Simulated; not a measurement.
# SiCP (doublet): one geometry, many settings

What do other methods and options give for SiCP (doublet) at this geometry, and how long do they take?

The runs use an electronic-structure code, Gaussian basis; the settings change from run to run.

22 further runs of the same task are left out: 11 that didn't finish, 11 set aside as unsound or not needed.

## 1. What is computed

The geometry is a PBE0/def2-TZVP stationary point (not a proven minimum).

3 atoms, charge 0, spin multiplicity 2.

Atoms are counted from 1 here; the program's logs count them from 0.

Bond lengths: P1–C2 1.580 Å, C2–Si3 1.754 Å. Angles: P1–C2–Si3 180.0°.

## 2. CCSD on UHF/def2-SVP

in.yaml

```yaml
crystal:
  periodic: [false, false, false]
  atoms:
    - {symbol: P, position_ang: [0.000000, 0.000000, -1.637933]}
    - {symbol: C, position_ang: [0.000000, 0.000000, -0.058233]}
    - {symbol: Si, position_ang: [0.000000, 0.000000, 1.696167]}
basis:
  gaussian: {orbitals: def2-SVP}
magnetization: {spin_polarized: true, initial_magnetization: 1}
correlation: {method: ccsd, electrons: valence}
```

The run is started by

```sh
> dft run in.yaml --threads 1 --pin off --events-out ev --progress --plain --max-ram 2393MiB
```

Log:

```text
Functional definition: HF
  name "HF"
  cite "Fock, Z. Phys. 61, 126 (1930) doi:10.1007/BF01340294"
  parent pbe
  exchange = exact_x
  correlation = 0
470 factors; integrals over basis functions are off by at most 1.1e-3 eV
mean field evaluation 1: about -18153.6016 eV, gradient 1.6e1 eV
mean field evaluation 2: about -18153.6034 eV, gradient 1.6e1 eV
mean field evaluation 4: about -18155.4642 eV, gradient 2.7e0 eV
mean field evaluation 8: about -18155.7447 eV, gradient 4.8e-1 eV
mean field evaluation 16: about -18155.8635 eV, gradient 2.1e-1 eV
mean field evaluation 32: about -18155.1866 eV, gradient 6.3e-1 eV
mean field evaluation 64: about -18155.7299 eV, gradient 4.3e-1 eV
mean field evaluation 96: about -18155.7842 eV, gradient 1.7e0 eV
mean field evaluation 128: about -18155.5937 eV, gradient 6.5e-1 eV
mean field evaluation 160: about -18155.8573 eV, gradient 9.4e-1 eV
mean field evaluation 192: about -18150.7147 eV, gradient 9.4e0 eV
mean field evaluation 224: about -18153.6282 eV, gradient 3.7e-3 eV
mean field evaluation 256: about -18152.3488 eV, gradient 1.7e0 eV
mean field evaluation 288: about -18153.1623 eV, gradient 1.1e1 eV
mean field evaluation 320: about -18151.7578 eV, gradient 6.2e-1 eV
mean field evaluation 352: about -18152.0882 eV, gradient 6.3e0 eV
mean field evaluation 384: about -18152.0334 eV, gradient 1.1e0 eV
mean field evaluation 416: about -18151.7303 eV, gradient 6.6e0 eV
mean field evaluation 448: about -18153.6282 eV, gradient 2.7e-3 eV
mean field evaluation 480: about -18155.3173 eV, gradient 2.6e0 eV
mean field evaluation 512: about -18155.6509 eV, gradient 4.2e-1 eV
mean field evaluation 544: about -18155.3423 eV, gradient 2.6e0 eV
mean field evaluation 576: about -18151.7255 eV, gradient 1.1e0 eV
mean field evaluation 608: about -18153.6282 eV, gradient 4.2e-3 eV
mean field evaluation 640: about -18152.0901 eV, gradient 9.0e-3 eV
mean field evaluation 672: about -18152.2768 eV, gradient 1.9e-2 eV
mean field evaluation 704: about -18151.9656 eV, gradient 3.4e-1 eV
mean field evaluation 736: about -18151.3984 eV, gradient 3.6e0 eV
mean field evaluation 768: about -18151.7844 eV, gradient 1.2e-1 eV
mean field -18155.86662176 eV, -667.2157918612 hartree, gradient 2.2e-6 eV, S^2 1.308414; 10 other end points of the search recorded, 0 dependent functions left out
determinant -18155.86662176 eV, -667.2157918612 hartree, with singles and doubles -18164.27025825 eV, -667.5246198060 hartree
determinant -18153.62817321 eV, -667.1335303943 hartree, with singles and doubles -18161.30445085 eV, -667.4156283943 hartree
determinant -18153.25350174 eV, -667.1197614718 hartree, with singles and doubles -18161.39881700 eV, -667.4190962864 hartree
determinant -18152.97618227 eV, -667.1095701693 hartree, with singles and doubles -18161.46834338 eV, -667.4216513337 hartree
11 core orbitals not correlated: weight in the atoms' cores, before any rotation towards them, 1.000 or more for the frozen orbitals, at most 0.000 for the correlated occupied ones
reference -18155.86662176 eV, -667.2157918612 hartree; 7, 6 occupied and 32, 33 virtual orbitals, 470 factors
second order -6.96816466 eV of doubles, -0.00000000 eV of singles
cycle   1  -8.40516839 eV  change   -1.5e-3 eV  update   5.2e-3
cycle   2  -8.41003814 eV  change   -4.9e-3 eV  update   3.9e-3
cycle   3  -8.41172600 eV  change   -1.7e-3 eV  update   2.2e-3
cycle   4  -8.41324382 eV  change   -1.5e-3 eV  update   9.5e-4
cycle   5  -8.41560971 eV  change   -2.4e-3 eV  update   3.8e-4
cycle   6  -8.41671163 eV  change   -1.1e-3 eV  update   1.9e-4
cycle   7  -8.41682316 eV  change   -1.1e-4 eV  update   9.5e-5
cycle   8  -8.41683812 eV  change   -1.5e-5 eV  update   3.8e-5
cycle   9  -8.41683191 eV  change    6.2e-6 eV  update   1.8e-5
cycle  10  -8.41682699 eV  change    4.9e-6 eV  update   9.4e-6
cycle  11  -8.41682201 eV  change    5.0e-6 eV  update   4.5e-6
Total energy: -18164.28344376 eV, -667.5251043648 hartree
```

Run time: 49 s. Hardware: 1 thread of AMD EPYC, shared host.

From the report: ⟨S²⟩ of the determinant 1.308 (pure doublet: 0.75); correlation -8.4168 eV; T1 0.072; largest double amplitude 0.08. The determinant is far from a pure spin state, so its energy mixes those of several spin states (harmless only where they are near-degenerate, as at dissociation).

## 3. BCCD on UHF/cc-pVDZ

Changes to in.yaml since step 2:

```diff
@@ -7,4 +7,6 @@
 basis:
-  gaussian: {orbitals: def2-SVP}
+  gaussian: {orbitals: cc-pVDZ}
 magnetization: {spin_polarized: true, initial_magnetization: 1}
-correlation: {method: ccsd, electrons: valence}
+correlation: {method: bccd, electrons: valence}
+accuracy: high
+output: {forces: true}
```

Same command.

Log:

```text
Functional definition: HF
  name "HF"
  cite "Fock, Z. Phys. 61, 126 (1930) doi:10.1007/BF01340294"
  parent pbe
  exchange = exact_x
  correlation = 0
991 factors; integrals over basis functions are off by at most 3.5e-9 eV
mean field evaluation 1: about -18159.9563 eV, gradient 1.6e1 eV
mean field evaluation 2: about -18159.9695 eV, gradient 1.6e1 eV
mean field evaluation 4: about -18161.8274 eV, gradient 2.7e0 eV
mean field evaluation 8: about -18162.1078 eV, gradient 4.6e-1 eV
mean field evaluation 16: about -18162.2250 eV, gradient 2.4e-1 eV
mean field evaluation 32: about -18161.5481 eV, gradient 6.6e-1 eV
mean field evaluation 64: about -18162.1236 eV, gradient 9.6e-1 eV
mean field evaluation 96: about -18162.2297 eV, gradient 1.4e-8 eV
mean field evaluation 128: about -18162.2294 eV, gradient 6.7e-2 eV
mean field evaluation 160: about -18162.2297 eV, gradient 7.9e-4 eV
mean field evaluation 192: about -18160.0323 eV, gradient 2.6e-3 eV
mean field evaluation 224: about -18159.3972 eV, gradient 7.7e0 eV
mean field evaluation 256: about -18158.5071 eV, gradient 3.3e-3 eV
mean field evaluation 288: about -18159.3060 eV, gradient 6.2e0 eV
mean field evaluation 320: about -18158.1825 eV, gradient 1.7e-1 eV
mean field evaluation 352: about -18159.6180 eV, gradient 7.6e-2 eV
mean field evaluation 384: about -18158.5071 eV, gradient 8.2e-4 eV
mean field evaluation 416: about -18160.0283 eV, gradient 1.4e-1 eV
mean field evaluation 448: about -18159.3563 eV, gradient 5.3e-4 eV
mean field evaluation 480: about -18162.1239 eV, gradient 9.6e-1 eV
mean field evaluation 512: about -18160.7172 eV, gradient 5.0e0 eV
mean field evaluation 544: about -18159.7631 eV, gradient 2.3e0 eV
mean field evaluation 576: about -18158.4851 eV, gradient 1.9e0 eV
mean field evaluation 608: about -18158.5071 eV, gradient 8.4e-4 eV
mean field evaluation 640: about -18158.6864 eV, gradient 4.0e-2 eV
mean field evaluation 672: about -18158.3693 eV, gradient 7.0e-1 eV
mean field evaluation 704: about -18158.1833 eV, gradient 2.2e-2 eV
mean field evaluation 736: about -18158.1834 eV, gradient 8.7e-4 eV
mean field -18162.22971741 eV, -667.4496313134 hartree, gradient 2.9e-8 eV, S^2 1.305669; 10 other end points of the search recorded, 0 dependent functions left out
determinant -18162.22971741 eV, -667.4496313134 hartree, with singles and doubles -18170.77395721 eV, -667.7636263346 hartree
determinant -18160.03227638 eV, -667.3688768449 hartree, with singles and doubles -18167.83496534 eV, -667.6556203753 hartree
determinant -18159.61821479 eV, -667.3536603620 hartree, with singles and doubles -18167.90918384 eV, -667.6583478548 hartree
determinant -18159.35627692 eV, -667.3440343231 hartree, with singles and doubles -18167.98015164 eV, -667.6609558734 hartree
11 core orbitals not correlated: weight in the atoms' cores, before any rotation towards them, 1.000 or more for the frozen orbitals, at most 0.000 for the correlated occupied ones
reference -18162.22971741 eV, -667.4496313134 hartree; 7, 6 occupied and 32, 33 virtual orbitals, 991 factors
second order -7.10765746 eV of doubles, -0.00000000 eV of singles
cycle   1  -8.50746442 eV  change    3.7e-2 eV  update   4.7e-2
cycle   2  -8.55630435 eV  change   -4.9e-2 eV  update   1.9e-2
cycle   3  -8.53592825 eV  change    2.0e-2 eV  update   1.5e-2
cycle   4  -8.52634491 eV  change    9.6e-3 eV  update   1.0e-2
cycle   5  -8.52998909 eV  change   -3.6e-3 eV  update   5.7e-3
cycle   6  -8.52672659 eV  change    3.3e-3 eV  update   2.6e-3
cycle   7  -8.52810387 eV  change   -1.4e-3 eV  update   1.1e-3
cycle   8  -8.52842327 eV  change   -3.2e-4 eV  update   6.1e-4
cycle   9  -8.52817381 eV  change    2.5e-4 eV  update   3.4e-4
cycle  10  -8.52811417 eV  change    6.0e-5 eV  update   1.8e-4
cycle  11  -8.52810042 eV  change    1.4e-5 eV  update   8.7e-5
cycle  12  -8.52806423 eV  change    3.6e-5 eV  update   4.3e-5
cycle  13  -8.52808239 eV  change   -1.8e-5 eV  update   2.3e-5
cycle  14  -8.52807594 eV  change    6.5e-6 eV  update   1.2e-5
cycle  15  -8.52808141 eV  change   -5.5e-6 eV  update   5.7e-6
cycle  16  -8.52808287 eV  change   -1.5e-6 eV  update   2.6e-6
cycle  17  -8.52808145 eV  change    1.4e-6 eV  update   1.6e-6
cycle  18  -8.52808144 eV  change    3.4e-9 eV  update   1.0e-6
cycle  19  -8.52808114 eV  change    3.0e-7 eV  update   6.4e-7
cycle  20  -8.52808123 eV  change   -9.3e-8 eV  update   4.0e-7
cycle  21  -8.52808174 eV  change   -5.1e-7 eV  update   2.6e-7
cycle  22  -8.52808186 eV  change   -1.1e-7 eV  update   1.7e-7
cycle  23  -8.52808192 eV  change   -6.4e-8 eV  update   9.6e-8
cycle  24  -8.52808201 eV  change   -9.2e-8 eV  update   6.0e-8
cycle  25  -8.52808143 eV  change    5.8e-7 eV  update   1.5e-7
cycle  26  -8.52808146 eV  change   -3.0e-8 eV  update   5.1e-8
cycle  27  -8.52808144 eV  change    1.6e-8 eV  update   2.1e-8
cycle  28  -8.52808144 eV  change    1.9e-9 eV  update   9.2e-9
cycle  29  -8.52808144 eV  change  -2.7e-10 eV  update   4.1e-9
cycle  30  -8.52808144 eV  change   7.4e-10 eV  update   1.9e-9
cycle  31  -8.52808144 eV  change   6.8e-10 eV  update  8.2e-10
the calculation of the forces begins
Total energy: -18170.75779885 eV, -667.7630325258 hartree
Atom 0 at     0.000000     0.000000    -1.637933 Å, force    -0.000000    -0.000000    -1.126531 eV/Å
Atom 1 at     0.000000     0.000000    -0.058233 Å, force     0.000000     0.000000    -0.039412 eV/Å
Atom 2 at     0.000000     0.000000     1.696167 Å, force    -0.000000     0.000000     1.165942 eV/Å
Dipole moment:     0.000000     0.000000    -0.026202 e Å
```

Run time: 87 s. Hardware: 1 thread of AMD EPYC, shared host; peak memory 0.31 GiB.

From the report: ⟨S²⟩ of the determinant 1.306 (pure doublet: 0.75); correlation -8.5281 eV; largest double amplitude 0.08. The determinant is far from a pure spin state, so its energy mixes those of several spin states (harmless only where they are near-degenerate, as at dissociation).

## 4. CCSD(T)/def2-SVPD

Changes to in.yaml since step 3:

```diff
@@ -7,5 +7,6 @@
 basis:
-  gaussian: {orbitals: cc-pVDZ}
+  gaussian: {orbitals: def2-SVPD}
 magnetization: {spin_polarized: true, initial_magnetization: 1}
-correlation: {method: bccd, electrons: valence}
+hamiltonian: {xc: {name: PBE}}
+correlation: {method: ccsd_t, electrons: outside_noble_gas, diis_vectors: 12}
 accuracy: high
```

Launched as before.

Log:

```text
Functional definition: PBE
  name "PBE"
  cite "Perdew, Burke & Ernzerhof, Phys. Rev. Lett. 77, 3865 (1996) doi:10.1103/PhysRevLett.77.3865"
  parent pbe
  parameter kappa = 0.804
  parameter beta = 0.06672455060314922
  exchange = pbe_x(kappa = kappa, mu = beta*pi^2/3)
  correlation = pbe_c(beta = beta)
1149 factors; integrals over basis functions are off by at most 3.9e-9 eV
mean field evaluation 1: about -18171.7026 eV, gradient 4.9e1 eV
mean field evaluation 2: about -18171.7016 eV, gradient 4.9e1 eV
mean field evaluation 4: about -18181.0049 eV, gradient 2.0e1 eV
mean field evaluation 8: about -18184.4056 eV, gradient 2.3e-1 eV
mean field evaluation 16: about -18184.4065 eV, gradient 9.8e-5 eV
mean field evaluation 32: about -18184.4065 eV, gradient 2.8e-4 eV
mean field evaluation 64: about -18158.1573 eV, gradient 1.7e1 eV
mean field evaluation 96: about -18184.4065 eV, gradient 2.5e-8 eV
mean field -18184.40648226 eV, -668.2646123895 hartree, gradient 2.5e-8 eV, S^2 0.760266; 6 other end points of the search recorded, 0 dependent functions left out
11 core orbitals not correlated: weight in the atoms' cores, before any rotation towards them, 1.000 or more for the frozen orbitals, at most 0.000 for the correlated occupied ones
reference -18154.91474615 eV, -667.1808110778 hartree; 7, 6 occupied and 50, 51 virtual orbitals, 1149 factors
second order -9.13752190 eV of doubles, -0.42805068 eV of singles
cycle   1  -9.09519192 eV  change    4.6e-1 eV  update   1.2e-1
cycle   2  -9.54116204 eV  change   -4.5e-1 eV  update   4.7e-2
cycle   3  -9.65492211 eV  change   -1.1e-1 eV  update   1.8e-2
cycle   4  -9.66439351 eV  change   -9.5e-3 eV  update   8.0e-3
cycle   5  -9.66863844 eV  change   -4.2e-3 eV  update   4.3e-3
cycle   6  -9.66885047 eV  change   -2.1e-4 eV  update   2.1e-3
cycle   7  -9.66877206 eV  change    7.8e-5 eV  update   8.6e-4
cycle   8  -9.66913476 eV  change   -3.6e-4 eV  update   4.1e-4
cycle   9  -9.66908930 eV  change    4.5e-5 eV  update   1.5e-4
cycle  10  -9.66902702 eV  change    6.2e-5 eV  update   8.1e-5
cycle  11  -9.66905964 eV  change   -3.3e-5 eV  update   4.3e-5
cycle  12  -9.66905815 eV  change    1.5e-6 eV  update   1.7e-5
cycle  13  -9.66905507 eV  change    3.1e-6 eV  update   7.3e-6
cycle  14  -9.66905595 eV  change   -8.8e-7 eV  update   2.8e-6
cycle  15  -9.66905576 eV  change    1.9e-7 eV  update   1.4e-6
cycle  16  -9.66905524 eV  change    5.2e-7 eV  update   7.3e-7
cycle  17  -9.66905562 eV  change   -3.8e-7 eV  update   3.6e-7
cycle  18  -9.66905557 eV  change    4.8e-8 eV  update   1.8e-7
cycle  19  -9.66905553 eV  change    4.1e-8 eV  update   9.4e-8
cycle  20  -9.66905552 eV  change    6.5e-9 eV  update   6.0e-8
cycle  21  -9.66905553 eV  change   -8.1e-9 eV  update   4.1e-8
cycle  22  -9.66905510 eV  change    4.3e-7 eV  update   1.3e-7
cycle  23  -9.66905513 eV  change   -3.1e-8 eV  update   4.5e-8
cycle  24  -9.66905509 eV  change    4.3e-8 eV  update   1.6e-8
cycle  25  -9.66905509 eV  change    1.4e-9 eV  update   5.9e-9
cycle  26  -9.66905509 eV  change   4.0e-10 eV  update   2.1e-9
cycle  27  -9.66905509 eV  change   8.5e-10 eV  update  8.9e-10
perturbative correction -0.62379902 eV, -0.0229241910 hartree
the calculation of the forces begins
Total energy: -18165.20760025 eV, -667.5590664893 hartree
Atom 0 at     0.000000     0.000000    -1.637933 Å, force     0.000000     0.000000    -1.344801 eV/Å
Atom 1 at     0.000000     0.000000    -0.058233 Å, force     0.000000     0.000000     0.410049 eV/Å
Atom 2 at     0.000000     0.000000     1.696167 Å, force    -0.000000    -0.000000     0.934752 eV/Å
Dipole moment:    -0.000000     0.000000    -0.016010 e Å
```

It took 1.8 min on 1 thread of AMD EPYC, shared host; peak memory 0.53 GiB.

From the report: ⟨S²⟩ of the determinant 0.760 (pure doublet: 0.75); correlation -10.2929 eV; T1 0.023; largest double amplitude 0.08. The orbitals are Kohn-Sham ones, so correlation energy and T1 don't compare with those on Hartree-Fock orbitals.

## 5. The runs in one table

| level | correlated | functions | energy (eV) | time |
| --- | --- | --- | --- | --- |
| CCSD on UHF/def2-SVP | valence | 50 | -18164.2834 | 49 s |
| BCCD on UHF/cc-pVDZ | valence | 50 | -18170.7578 | 87 s |
| CCSD(T)/def2-SVPD (on PBE orbitals) | outside noble gas | 68 | -18165.2076 | 1.8 min |

## 6. Results

| quantity | value |
| --- | --- |
| runs | 3 |
| quickest | CCSD on UHF/def2-SVP, 49 s |
| slowest | CCSD(T)/def2-SVPD (on PBE orbitals), 1.8 min |

Total energies in different bases, with other cores or another treatment of relativity can't be set against each other. CCSD(T)/def2-SVPD (on PBE orbitals) took 2 times as long as CCSD on UHF/def2-SVP; the jobs differ in more than the method.
